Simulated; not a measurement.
# AlH4 (doublet): PBE, r2SCAN, PBE0, B3LYP, wB97M-V, B2PLYP, RPA-PBE over vertical spin and charge gaps, cc-pVTZ, part 2 of 3

Gaussian basis; cc-pVTZ, all electrons in the functionals, frozen cores in the correlation of double hybrids and RPA. The steps go on from the part before.

## (12) PBE0, charge 1, singlet

Contents of in.yaml:

```yaml
crystal:
  periodic: [false, false, false]
  atoms:
    - {symbol: Al, position_ang: [-0.059867, 0.000147, -0.132768]}
    - {symbol: H, position_ang: [0.448722, 0.001802, 1.985772]}
    - {symbol: H, position_ang: [-0.317066, -0.008906, 1.956389]}
    - {symbol: H, position_ang: [0.733301, 1.383310, -0.188797]}
    - {symbol: H, position_ang: [0.737612, -1.380129, -0.199290]}
basis:
  gaussian: {orbitals: cc-pVTZ}
total_charge: 1
hamiltonian: {xc: {name: PBE0}}
output: {orbitals: {seedname: orbitals}}
```

The run is started by

```bash
$ dft run in.yaml --threads 1 --pin off --events-out ev --progress --plain --max-ram 2816MiB --backend cpu
```

Output, shortened:

```text
Functional definition: PBE0
  name "PBE0"
  cite "Adamo & Barone, J. Chem. Phys. 110, 6158 (1999) doi:10.1063/1.478522"
  cite "Perdew, Burke & Ernzerhof, Phys. Rev. Lett. 77, 3865 (1996) doi:10.1103/PhysRevLett.77.3865"
  parent pbe
[...]
525 factors; their error is unknown
[...]
mean field -6648.72536549 eV, -244.3361505138 hartree, gradient 2.1e-5 eV, S^2 0.000000; 0 other end points of the search recorded, 0 dependent functions left out
reference -6648.72539530 eV, -244.3361516094 hartree; 8, 8 occupied and 82, 82 virtual orbitals, 525 factors
Total energy: -6648.72539530 eV, -244.3361516094 hartree
```

Run time: 0.64 s. Hardware: 1 thread of AMD EPYC 7R13, shared host.

From charge 0, doublet: +748.8 kJ/mol.

## (13) PBE0, charge 1, triplet

in.yaml, as its differences from that of step 12:

```diff
@@ -11,2 +11,3 @@
 total_charge: 1
+magnetization: {spin_polarized: true, initial_magnetization: 2}
 hamiltonian: {xc: {name: PBE0}}
```

The run is started by

```bash
$ dft run in.yaml --threads 2 --pin off --events-out ev --progress --plain --max-ram 16896MiB --backend cuda --devices 0, --max-vram 18GiB
```

Output, shortened:

```text
Functional definition: PBE0
  name "PBE0"
  cite "Adamo & Barone, J. Chem. Phys. 110, 6158 (1999) doi:10.1063/1.478522"
  cite "Perdew, Burke & Ernzerhof, Phys. Rev. Lett. 77, 3865 (1996) doi:10.1103/PhysRevLett.77.3865"
  parent pbe
[...]
525 factors; their error is unknown
[...]
mean field -6645.74000880 eV, -244.2264406792 hartree, gradient 1.4e-5 eV, S^2 2.017743; 0 other end points of the search recorded, 0 dependent functions left out
reference -6645.74004168 eV, -244.2264418875 hartree; 9, 7 occupied and 81, 83 virtual orbitals, 525 factors
Total energy: -6645.74004168 eV, -244.2264418875 hartree
```

Run time: 3.3 s. Hardware: 1 × H100 (card shared with other runs) with 2 threads of AMD EPYC 7R13, shared host; peak host memory 0.8 GiB.

From the report: ⟨S²⟩ of the determinant 2.018 (pure triplet: 2.00).

From charge 0, doublet: +1036.8 kJ/mol.

## (14) B3LYP, charge 0, doublet

in.yaml, as its differences from that of step 13:

```diff
@@ -10,5 +10,3 @@
   gaussian: {orbitals: cc-pVTZ}
-total_charge: 1
-magnetization: {spin_polarized: true, initial_magnetization: 2}
-hamiltonian: {xc: {name: PBE0}}
-output: {orbitals: {seedname: orbitals}}
+magnetization: {spin_polarized: true, initial_magnetization: 1}
+hamiltonian: {xc: {name: B3LYP}}
```

Same command.

Output, shortened:

```text
Functional definition: B3LYP
  name "B3LYP"
  cite "Stephens, Devlin, Chabalowski & Frisch, J. Phys. Chem. 98, 11623 (1994) doi:10.1021/j100096a001"
  cite "Becke, Phys. Rev. A 38, 3098 (1988) doi:10.1103/PhysRevA.38.3098"
  cite "Lee, Yang & Parr, Phys. Rev. B 37, 785 (1988) doi:10.1103/PhysRevB.37.785"
  cite "Vosko, Wilk & Nusair, Can. J. Phys. 58, 1200 (1980) doi:10.1139/p80-159"
[...]
525 factors; their error is unknown
[...]
mean field -6660.65484204 eV, -244.7745506908 hartree, gradient 1.3e-5 eV, S^2 0.751452; 0 other end points of the search recorded, 0 dependent functions left out
reference -6660.65507882 eV, -244.7745593923 hartree; 9, 8 occupied and 81, 82 virtual orbitals, 525 factors
Total energy: -6660.65507882 eV, -244.7745593923 hartree
```

Run time: 2.4 s. Hardware: 1 × H100 (card shared with other runs) with 2 threads of AMD EPYC 7R13, shared host; peak host memory 0.8 GiB.

From the report: ⟨S²⟩ of the determinant 0.751 (pure doublet: 0.75).

## (15) B3LYP, charge 0, quartet

in.yaml, as its differences from that of step 14:

```diff
@@ -10,3 +10,3 @@
   gaussian: {orbitals: cc-pVTZ}
-magnetization: {spin_polarized: true, initial_magnetization: 1}
+magnetization: {spin_polarized: true, initial_magnetization: 3}
 hamiltonian: {xc: {name: B3LYP}}
```

Launched as before.

Output, shortened:

```text
Functional definition: B3LYP
  name "B3LYP"
  cite "Stephens, Devlin, Chabalowski & Frisch, J. Phys. Chem. 98, 11623 (1994) doi:10.1021/j100096a001"
  cite "Becke, Phys. Rev. A 38, 3098 (1988) doi:10.1103/PhysRevA.38.3098"
  cite "Lee, Yang & Parr, Phys. Rev. B 37, 785 (1988) doi:10.1103/PhysRevB.37.785"
  cite "Vosko, Wilk & Nusair, Can. J. Phys. 58, 1200 (1980) doi:10.1139/p80-159"
[...]
525 factors; their error is unknown
[...]
mean field -6654.94552149 eV, -244.5647370308 hartree, gradient 8.0e-5 eV, S^2 3.760092; 0 other end points of the search recorded, 0 dependent functions left out
reference -6654.94575219 eV, -244.5647455088 hartree; 10, 7 occupied and 80, 83 virtual orbitals, 525 factors
Total energy: -6654.94575219 eV, -244.5647455088 hartree
```

It took 2.6 s on 1 × H100 (card shared with other runs) with 2 threads of AMD EPYC 7R13, shared host; peak host memory 0.81 GiB.

From the report: ⟨S²⟩ of the determinant 3.760 (pure quartet: 3.75).

From charge 0, doublet: +550.9 kJ/mol.

## (16) B3LYP, charge 1, singlet

in.yaml, as its differences from that of step 15:

```diff
@@ -10,3 +10,3 @@
   gaussian: {orbitals: cc-pVTZ}
-magnetization: {spin_polarized: true, initial_magnetization: 3}
+total_charge: 1
 hamiltonian: {xc: {name: B3LYP}}
```

The run is started by

```bash
$ dft run in.yaml --threads 1 --pin off --events-out ev --progress --plain --max-ram 2816MiB --backend cpu
```

Output, shortened:

```text
Functional definition: B3LYP
  name "B3LYP"
  cite "Stephens, Devlin, Chabalowski & Frisch, J. Phys. Chem. 98, 11623 (1994) doi:10.1021/j100096a001"
  cite "Becke, Phys. Rev. A 38, 3098 (1988) doi:10.1103/PhysRevA.38.3098"
  cite "Lee, Yang & Parr, Phys. Rev. B 37, 785 (1988) doi:10.1103/PhysRevB.37.785"
  cite "Vosko, Wilk & Nusair, Can. J. Phys. 58, 1200 (1980) doi:10.1139/p80-159"
[...]
525 factors; their error is unknown
[...]
mean field -6652.90461081 eV, -244.4897349464 hartree, gradient 1.7e-5 eV, S^2 0.000000; 0 other end points of the search recorded, 0 dependent functions left out
reference -6652.90483007 eV, -244.4897430044 hartree; 8, 8 occupied and 82, 82 virtual orbitals, 525 factors
Total energy: -6652.90483007 eV, -244.4897430044 hartree
```

Run time: 0.76 s. Hardware: 1 thread of AMD EPYC 7R13, shared host.

From charge 0, doublet: +747.8 kJ/mol.

## (17) B3LYP, charge 1, triplet

in.yaml, as its differences from that of step 16:

```diff
@@ -11,2 +11,3 @@
 total_charge: 1
+magnetization: {spin_polarized: true, initial_magnetization: 2}
 hamiltonian: {xc: {name: B3LYP}}
```

The run is started by

```bash
$ dft run in.yaml --threads 2 --pin off --events-out ev --progress --plain --max-ram 16896MiB --backend cuda --devices 0, --max-vram 18GiB
```

Output, shortened:

```text
Functional definition: B3LYP
  name "B3LYP"
  cite "Stephens, Devlin, Chabalowski & Frisch, J. Phys. Chem. 98, 11623 (1994) doi:10.1021/j100096a001"
  cite "Becke, Phys. Rev. A 38, 3098 (1988) doi:10.1103/PhysRevA.38.3098"
  cite "Lee, Yang & Parr, Phys. Rev. B 37, 785 (1988) doi:10.1103/PhysRevB.37.785"
  cite "Vosko, Wilk & Nusair, Can. J. Phys. 58, 1200 (1980) doi:10.1139/p80-159"
[...]
525 factors; their error is unknown
[...]
mean field -6649.85635902 eV, -244.3777137596 hartree, gradient 8.1e-5 eV, S^2 2.014195; 0 other end points of the search recorded, 0 dependent functions left out
reference -6649.85658513 eV, -244.3777220688 hartree; 9, 7 occupied and 81, 83 virtual orbitals, 525 factors
Total energy: -6649.85658513 eV, -244.3777220688 hartree
```

Run time: 2.4 s. Hardware: 1 × H100 (card shared with other runs) with 2 threads of AMD EPYC 7R13, shared host; peak host memory 0.8 GiB.

From the report: ⟨S²⟩ of the determinant 2.014 (pure triplet: 2.00).

From charge 0, doublet: +1041.9 kJ/mol.

## (18) wB97M-V, charge 0, doublet

in.yaml, as its differences from that of step 17:

```diff
@@ -10,4 +10,4 @@
   gaussian: {orbitals: cc-pVTZ}
-total_charge: 1
-magnetization: {spin_polarized: true, initial_magnetization: 2}
-hamiltonian: {xc: {name: B3LYP}}
+magnetization: {spin_polarized: true, initial_magnetization: 1}
+hamiltonian: {xc: {name: wB97M-V}}
+output: {forces: true, orbitals: {seedname: orbitals}}
```

Same command.

Output:

```text
Functional definition: wB97M-V
  name "wB97M-V"
  cite "Mardirossian & Head-Gordon, J. Chem. Phys. 144, 214110 (2016) doi:10.1063/1.4952647"
  cite "Becke, J. Chem. Phys. 107, 8554 (1997) doi:10.1063/1.475007"
  cite "Vydrov & Van Voorhis, J. Chem. Phys. 133, 244103 (2010) doi:10.1063/1.3521275"
  # Of w^i u^j: cxij and so on, Table III.
  parameter omega = 0.3/bohr
  parameter cx = 0.15
  parameter cx01 = 1.007
  parameter cx10 = 0.259
  parameter css00 = 0.443
  parameter css04 = -1.437
  parameter css10 = -4.535
  parameter css20 = -3.390
  parameter css43 = 4.278
  parameter cos00 = 1.000
  parameter cos10 = 1.358
  parameter cos20 = 2.924
  parameter cos21 = -8.812
  parameter cos60 = -1.390
  parameter cos61 = 9.142
  parameter b = 6.0
  parameter c = 0.01
  gx(w, u) = 1 - cx + cx01*u + cx10*w
  gss(w, u) = css00 + css04*u^4 + css10*w + css20*w^2 + css43*w^4*u^3
  gos(w, u) = cos00 + cos10*w + (cos20 + cos21*u)*w^2 + (cos60 + cos61*u)*w^6
  exchange = spin_sum(e_x_unif_sr(omega)*gx(b97_w, b97_u_x)) + cx*exact_x_sr(omega) + exact_x_lr(omega)
  correlation = spin_sum(e_c_pw_mod_same_spin*gss(b97_w, b97_u_same))
      + integral(e_c_pw_mod_opposite_spin*gos(b97_w_opposite, b97_u_opposite)) + vv10(b, c)
513 factors; their error is unknown
147 factors; integrals over basis functions are off by at most 2.5e-5 eV
mean field evaluation 1: about -6658.1941 eV, gradient 6.7e0 eV
mean field evaluation 2: about -6658.6031 eV, gradient 1.7e0 eV
mean field evaluation 4: about -6658.6476 eV, gradient 2.3e-1 eV
mean field evaluation 8: about -6658.6589 eV, gradient 2.6e-2 eV
mean field -6658.65895399 eV, -244.7012031578 hartree, gradient 5.9e-5 eV, S^2 0.750671; 0 other end points of the search recorded, 0 dependent functions left out
the calculation of the forces begins
reference -6658.65899841 eV, -244.7012047905 hartree; 9, 8 occupied and 81, 82 virtual orbitals, 513 factors
Total energy: -6658.65899841 eV, -244.7012047905 hartree
Atom 0 at    -0.059867     0.000147    -0.132768 Å, force     0.026076     0.000497    -0.144981 eV/Å
Atom 1 at     0.448722     0.001802     1.985772 Å, force    -0.236995    -0.004495     0.033065 eV/Å
Atom 2 at    -0.317066    -0.008906     1.956389 Å, force     0.261154     0.003658     0.056277 eV/Å
Atom 3 at     0.733301     1.383310    -0.188797 Å, force    -0.025058    -0.067645     0.027010 eV/Å
Atom 4 at     0.737612    -1.380129    -0.199290 Å, force    -0.025178     0.067986     0.028630 eV/Å
Dipole moment:    -0.122757    -0.000605     0.206448 e Å
```

It took 4.8 s on 1 × H100 (card shared with other runs) with 2 threads of AMD EPYC 7R13, shared host; peak host memory 0.88 GiB.

From the report: ⟨S²⟩ of the determinant 0.751 (pure doublet: 0.75).

## (19) wB97M-V, charge 0, quartet

in.yaml, as its differences from that of step 18:

```diff
@@ -10,4 +10,4 @@
   gaussian: {orbitals: cc-pVTZ}
-magnetization: {spin_polarized: true, initial_magnetization: 1}
+magnetization: {spin_polarized: true, initial_magnetization: 3}
 hamiltonian: {xc: {name: wB97M-V}}
-output: {forces: true, orbitals: {seedname: orbitals}}
+output: {orbitals: {seedname: orbitals}}
```

Same command.

Output, shortened:

```text
Functional definition: wB97M-V
  name "wB97M-V"
  cite "Mardirossian & Head-Gordon, J. Chem. Phys. 144, 214110 (2016) doi:10.1063/1.4952647"
  cite "Becke, J. Chem. Phys. 107, 8554 (1997) doi:10.1063/1.475007"
  cite "Vydrov & Van Voorhis, J. Chem. Phys. 133, 244103 (2010) doi:10.1063/1.3521275"
  # Of w^i u^j: cxij and so on, Table III.
[...]
  gx(w, u) = 1 - cx + cx01*u + cx10*w
[...]
      + integral(e_c_pw_mod_opposite_spin*gos(b97_w_opposite, b97_u_opposite)) + vv10(b, c)
513 factors; their error is unknown
147 factors; integrals over basis functions are off by at most 2.5e-5 eV
[...]
mean field -6652.67353718 eV, -244.4812431473 hartree, gradient 1.7e-5 eV, S^2 3.761504; 4 other end points of the search recorded, 0 dependent functions left out
reference -6652.67358039 eV, -244.4812447353 hartree; 10, 7 occupied and 80, 83 virtual orbitals, 513 factors
Total energy: -6652.67358039 eV, -244.4812447353 hartree
```

It took 2.5 s on 1 × H100 (card shared with other runs) with 2 threads of AMD EPYC 7R13, shared host; peak host memory 0.88 GiB.

From the report: ⟨S²⟩ of the determinant 3.762 (pure quartet: 3.75).

From charge 0, doublet: +577.5 kJ/mol.

## (20) wB97M-V, charge 1, singlet

in.yaml, as its differences from that of step 19:

```diff
@@ -10,3 +10,3 @@
   gaussian: {orbitals: cc-pVTZ}
-magnetization: {spin_polarized: true, initial_magnetization: 3}
+total_charge: 1
 hamiltonian: {xc: {name: wB97M-V}}
```

The run is started by

```bash
$ dft run in.yaml --threads 1 --pin off --events-out ev --progress --plain --max-ram 2816MiB --backend cpu
```

Output, shortened:

```text
Functional definition: wB97M-V
  name "wB97M-V"
  cite "Mardirossian & Head-Gordon, J. Chem. Phys. 144, 214110 (2016) doi:10.1063/1.4952647"
  cite "Becke, J. Chem. Phys. 107, 8554 (1997) doi:10.1063/1.475007"
  cite "Vydrov & Van Voorhis, J. Chem. Phys. 133, 244103 (2010) doi:10.1063/1.3521275"
  # Of w^i u^j: cxij and so on, Table III.
[...]
  gx(w, u) = 1 - cx + cx01*u + cx10*w
[...]
      + integral(e_c_pw_mod_opposite_spin*gos(b97_w_opposite, b97_u_opposite)) + vv10(b, c)
513 factors; their error is unknown
147 factors; integrals over basis functions are off by at most 2.5e-5 eV
[...]
mean field -6651.14555573 eV, -244.4250908647 hartree, gradient 2.0e-5 eV, S^2 0.000000; 0 other end points of the search recorded, 0 dependent functions left out
reference -6651.14560458 eV, -244.4250926598 hartree; 8, 8 occupied and 82, 82 virtual orbitals, 513 factors
Total energy: -6651.14560458 eV, -244.4250926598 hartree
```

Wall time 2.4 s (1 thread of AMD EPYC 7R13, shared host).

From charge 0, doublet: +724.9 kJ/mol.

## (21) wB97M-V, charge 1, triplet

in.yaml, as its differences from that of step 20:

```diff
@@ -11,2 +11,3 @@
 total_charge: 1
+magnetization: {spin_polarized: true, initial_magnetization: 2}
 hamiltonian: {xc: {name: wB97M-V}}
```

The run is started by

```bash
$ dft run in.yaml --threads 2 --pin off --events-out ev --progress --plain --max-ram 16896MiB --backend cuda --devices 0, --max-vram 18GiB
```

Output, shortened:

```text
Functional definition: wB97M-V
  name "wB97M-V"
  cite "Mardirossian & Head-Gordon, J. Chem. Phys. 144, 214110 (2016) doi:10.1063/1.4952647"
  cite "Becke, J. Chem. Phys. 107, 8554 (1997) doi:10.1063/1.475007"
  cite "Vydrov & Van Voorhis, J. Chem. Phys. 133, 244103 (2010) doi:10.1063/1.3521275"
  # Of w^i u^j: cxij and so on, Table III.
[...]
  gx(w, u) = 1 - cx + cx01*u + cx10*w
[...]
      + integral(e_c_pw_mod_opposite_spin*gos(b97_w_opposite, b97_u_opposite)) + vv10(b, c)
513 factors; their error is unknown
147 factors; integrals over basis functions are off by at most 2.5e-5 eV
[...]
mean field -6647.78645942 eV, -244.3016463523 hartree, gradient 4.7e-5 eV, S^2 2.015338; 0 other end points of the search recorded, 0 dependent functions left out
reference -6647.78650429 eV, -244.3016480013 hartree; 9, 7 occupied and 81, 83 virtual orbitals, 513 factors
Total energy: -6647.78650429 eV, -244.3016480013 hartree
```

It took 4.6 s on 1 × H100 (card shared with other runs) with 2 threads of AMD EPYC 7R13, shared host; peak host memory 0.88 GiB.

From the report: ⟨S²⟩ of the determinant 2.015 (pure triplet: 2.00).

From charge 0, doublet: +1049.0 kJ/mol.

[end of part 2 of 3]
